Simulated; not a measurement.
# SiNH₃ (triplet): correlated methods under varied settings at distance N1–H4 along a hydrogen transfer = 1.614 Å

Aim: run SiNH₃ (triplet) at one geometry under a spread of methods and options, and see what each costs and gives.

The runs use an electronic-structure code, Gaussian basis; the settings change from run to run.

7 further runs of the same task are left out: 6 that didn't finish, 1 set aside as unsound or not needed.

## Step 1: The system

The geometry derives from fragments relaxed apart (PBE0/def2-TZVP) and kept rigid, so it is no stationary point. A hydrogen atom is moved between rigid fragments.

5 atoms, charge 0, spin multiplicity 3.

Atoms are counted from 1 here; the program's logs count them from 0.

Bond lengths: N1–H2 1.012 Å, N1–H3 1.012 Å, H4–Si5 1.540 Å. Angles: H2–N1–H3 107.1°.

As a file:

```tsv
atom	x (Å)	y (Å)	z (Å)
N1	-1.9862	-0.0126	-0.0197
H2	-2.2835	0.9552	-0.0197
H3	-2.2835	-0.4149	0.8606
H4	-0.3722	-0.0126	-0.0197
Si5	1.1678	-0.0126	-0.0197
```

## Step 2: NEVPT2(6,5)/cc-pVDZ

in.yaml

```yaml
crystal:
  periodic: [false, false, false]
  atoms:
    - {symbol: N, position_ang: [-1.986195, -0.012635, -0.019666]}
    - {symbol: H, position_ang: [-2.283474, 0.955198, -0.019665]}
    - {symbol: H, position_ang: [-2.283474, -0.414935, 0.860594]}
    - {symbol: H, position_ang: [-0.372195, -0.012635, -0.019666]}
    - {symbol: Si, position_ang: [1.167805, -0.012634, -0.019666]}
basis:
  gaussian: {orbitals: cc-pVDZ}
magnetization: {spin_polarized: false, initial_magnetization: 2}
correlation: {method: sc_nevpt2, electrons: outside_noble_gas, active_space: {window: {electrons: 6, orbitals: 5}}}
scf: {lower_state_search: full}
output: {forces: true}
```

The run is started by

```console
$ dft run in.yaml --threads 1 --pin off --events-out ev --progress --plain --max-ram 2393MiB
```

Output, cut to the lines that bear on the results:

```text
Functional definition: HF
  name "HF"
  cite "Fock, Z. Phys. 61, 126 (1930) doi:10.1007/BF01340294"
  parent pbe
[...]
455 factors; integrals over basis functions are off by at most 1.4e-3 eV
[...]
mean field -9386.85933775 eV, -344.9607180206 hartree, gradient 1.6e-6 eV, S^2 2.000000; 16 other end points of the search recorded, 0 dependent functions left out
reference -9386.85933775 eV, -344.9607180206 hartree; 13, 11 occupied and 34, 36 virtual orbitals, 455 factors
state -9387.41274049 eV, -344.9810551961 hartree
state -9387.41274049 eV, -344.9810551961 hartree; corrected -9393.05639558 eV, -345.1884556953 hartree
state -9387.38831832 eV, -344.9801576981 hartree
state -9387.38831832 eV, -344.9801576981 hartree; corrected -9393.18925584 eV, -345.1933382198 hartree
state -9387.38831832 eV, -344.9801576981 hartree; corrected -9393.18925584 eV, -345.1933382198 hartree
[...]
WARN: the results are in doubt because another end's mean lies 0.024 eV lower, and its corrected mean 0.133 eV higher
Total energy: -9393.18925584 eV, -345.1933382198 hartree
Atom 0 at    -1.986195    -0.012635    -0.019666 Å, force     0.208105    -1.066286    -1.659686 eV/Å
Atom 1 at    -2.283474     0.955198    -0.019665 Å, force     0.062584     0.896322     0.398880 eV/Å
Atom 2 at    -2.283474    -0.414935     0.860594 Å, force     0.062584    -0.009787     0.981021 eV/Å
Atom 3 at    -0.372195    -0.012635    -0.019666 Å, force    -1.763890     0.174021     0.270867 eV/Å
Atom 4 at     1.167805    -0.012634    -0.019666 Å, force     1.430617     0.005730     0.008918 eV/Å
Dipole moment:    -0.097184     0.164880     0.256638 e Å
In doubt: another end's mean lies 0.024 eV lower, and its corrected mean 0.133 eV higher
```

It took 6 s on 1 thread of Arm Neoverse V2, shared host.

From the report: 48 determinants; active occupations 2.00, 1.97, 1.00, 1.00, 0.03. Mind the lines of doubt at the end of the log.

## Step 3: MP2 on ROHF/6-31G

in.yaml: that of step 2 with these lines changed.

```diff
@@ -9,6 +9,6 @@
 basis:
-  gaussian: {orbitals: cc-pVDZ}
+  gaussian: {orbitals: 6-31G}
 magnetization: {spin_polarized: false, initial_magnetization: 2}
-correlation: {method: sc_nevpt2, electrons: outside_noble_gas, active_space: {window: {electrons: 6, orbitals: 5}}}
-scf: {lower_state_search: full}
+correlation: {method: mp2, electrons: outside_noble_gas}
+scf: {lower_state_search: off}
 output: {forces: true}
```

Same command.

Output, cut to the lines that bear on the results:

```text
Functional definition: HF
  name "HF"
  cite "Fock, Z. Phys. 61, 126 (1930) doi:10.1007/BF01340294"
  parent pbe
[...]
368 factors; integrals over basis functions are off by at most 2.6e-4 eV
[...]
mean field -9385.20350424 eV, -344.8998672613 hartree, gradient 2.7e-6 eV, S^2 2.000000; 0 other end points of the search recorded, 0 dependent functions left out
6 core orbitals not correlated: weight in the atoms' cores, before any rotation towards them, 1.000 or more for the frozen orbitals, at most 0.000 for the correlated occupied ones
reference -9385.20350424 eV, -344.8998672613 hartree; 7, 5 occupied and 15, 17 virtual orbitals, 368 factors
second order -3.41931974 eV of doubles, -0.07421752 eV of singles
[...]
Total energy: -9388.69704150 eV, -345.0282523877 hartree
Atom 0 at    -1.986195    -0.012635    -0.019666 Å, force    -0.328282    -0.721047    -1.122318 eV/Å
Atom 1 at    -2.283474     0.955198    -0.019665 Å, force     0.079010     1.039839    -0.039817 eV/Å
Atom 2 at    -2.283474    -0.414935     0.860594 Å, force     0.079011    -0.468445     0.929198 eV/Å
Atom 3 at    -0.372195    -0.012635    -0.019666 Å, force    -1.234047     0.167182     0.260221 eV/Å
Atom 4 at     1.167805    -0.012634    -0.019666 Å, force     1.404307    -0.017528    -0.027284 eV/Å
Dipole moment:    -0.198639     0.229474     0.357179 e Å
Checks for a lower state left out: starts, cluster_reference, orbital_swaps, neighbouring_geometries, increment
```

Run time: 0.39 s. Hardware: 1 thread of Arm Neoverse V2, shared host.

## Step 4: HF/cc-pVDZ

in.yaml: that of step 3 with these lines changed.

```diff
@@ -9,6 +9,5 @@
 basis:
-  gaussian: {orbitals: 6-31G}
-magnetization: {spin_polarized: false, initial_magnetization: 2}
-correlation: {method: mp2, electrons: outside_noble_gas}
-scf: {lower_state_search: off}
-output: {forces: true}
+  gaussian: {orbitals: cc-pVDZ}
+magnetization: {spin_polarized: true, initial_magnetization: 2}
+hamiltonian: {xc: hf}
+output: {forces: true, orbitals: {seedname: orbitals}}
```

The command is unchanged.

Output, cut to the lines that bear on the results:

```text
Functional definition: HF
  name "HF"
  cite "Fock, Z. Phys. 61, 126 (1930) doi:10.1007/BF01340294"
  parent pbe
[...]
455 factors; integrals over basis functions are off by at most 1.4e-3 eV
[...]
mean field -9387.14483636 eV, -344.9712099009 hartree, gradient 5.1e-6 eV, S^2 2.159796; 5 other end points of the search recorded, 0 dependent functions left out
[...]
reference -9387.14483636 eV, -344.9712099009 hartree; 13, 11 occupied and 34, 36 virtual orbitals, 455 factors
Total energy: -9387.14483636 eV, -344.9712099009 hartree
Atom 0 at    -1.986195    -0.012635    -0.019666 Å, force    -1.551362    -0.532452    -0.828766 eV/Å
Atom 1 at    -2.283474     0.955198    -0.019665 Å, force     0.144213     0.258506     0.316829 eV/Å
Atom 2 at    -2.283474    -0.414935     0.860594 Å, force     0.144213     0.180708     0.366811 eV/Å
Atom 3 at    -0.372195    -0.012635    -0.019666 Å, force     0.603364     0.053210     0.082822 eV/Å
Atom 4 at     1.167805    -0.012634    -0.019666 Å, force     0.659572     0.040028     0.062304 eV/Å
Dipole moment:    -0.317683     0.176919     0.275376 e Å
```

Wall time 1.9 s (1 thread of Arm Neoverse V2, shared host).

From the report: ⟨S²⟩ of the determinant 2.160 (pure triplet: 2.00).

## Step 5: CCSDT/6-31G

in.yaml: that of step 4 with these lines changed.

```diff
@@ -9,5 +9,5 @@
 basis:
-  gaussian: {orbitals: cc-pVDZ}
+  gaussian: {orbitals: 6-31G}
 magnetization: {spin_polarized: true, initial_magnetization: 2}
-hamiltonian: {xc: hf}
-output: {forces: true, orbitals: {seedname: orbitals}}
+hamiltonian: {xc: {name: r2SCAN}, pseudopotentials: {relativity: none}}
+correlation: {method: ccsdt, electrons: outside_noble_gas}
```

Same command.

Output, cut to the lines that bear on the results:

```text
Functional definition: r2SCAN
  name "r2SCAN"
  cite "Furness, Kaplan, Ning, Perdew & Sun, J. Phys. Chem. Lett. 11, 8208 (2020) doi:10.1021/acs.jpclett.0c02405"
  cite "Furness, Kaplan, Ning, Perdew & Sun, J. Phys. Chem. Lett. 11, 9248 (2020) doi:10.1021/acs.jpclett.0c03077"
  parent r2scan
[...]
612 factors; integrals over basis functions are off by at most 1.3e-7 eV
[...]
mean field -9408.17307742 eV, -345.7439835063 hartree, gradient 6.4e-8 eV, S^2 2.028318; 12 other end points of the search recorded, 0 dependent functions left out
6 core orbitals not correlated: weight in the atoms' cores, before any rotation towards them, 1.000 or more for the frozen orbitals, at most 0.000 for the correlated occupied ones
reference -9384.79974521 eV, -344.8850293907 hartree; 7, 5 occupied and 15, 17 virtual orbitals, 612 factors
second order -3.92010984 eV of doubles, -0.27253564 eV of singles
cycle   1  -4.33828933 eV  change   -1.4e-1 eV  update   8.7e-2
[...]
cycle  35  -4.80121332 eV  change    4.5e-7 eV  update   1.3e-6
Total energy: -9389.60095853 eV, -345.0614707258 hartree
```

Run time: 18 s. Hardware: 1 thread of Arm Neoverse V2, shared host.

From the report: ⟨S²⟩ of the determinant 2.028 (pure triplet: 2.00); correlation -4.8012 eV; T1 0.025; largest double amplitude 0.07. The orbitals are Kohn-Sham ones, so correlation energy and T1 don't compare with those on Hartree-Fock orbitals.

## Step 6: The runs in one table

Where basis and cores are those of an earlier UCCSDT(Q)/cc-pVDZ run (-9394.5626 eV), and the state is the same kind, the miss against it is given. † marks a result that the program doubts.

```tsv
level	correlated	functions	energy (eV)	from UCCSDT(Q) (meV)	time
NEVPT2(6,5)/cc-pVDZ †	outside noble gas	47	-9393.1893	1373.3	6 s
MP2 on ROHF/6-31G	outside noble gas	28	-9388.6970		0.39 s
HF/cc-pVDZ		47	-9387.1448	7417.7	1.9 s
CCSDT/6-31G (on r2SCAN orbitals)	outside noble gas	28	-9389.6010		18 s
```

## Step 7: Results

```
quantity                                   value
    runs                                       4
quickest               MP2 on ROHF/6-31G, 0.39 s
 slowest  CCSDT/6-31G (on r2SCAN orbitals), 18 s
```

What this shows: Total energies in different bases, with other cores or another treatment of relativity can't be set against each other. CCSDT/6-31G (on r2SCAN orbitals) took 46 times as long as MP2 on ROHF/6-31G; the jobs differ in more than the method. Hartree-Fock, CASSCF and CASCI lack dynamic correlation by design.
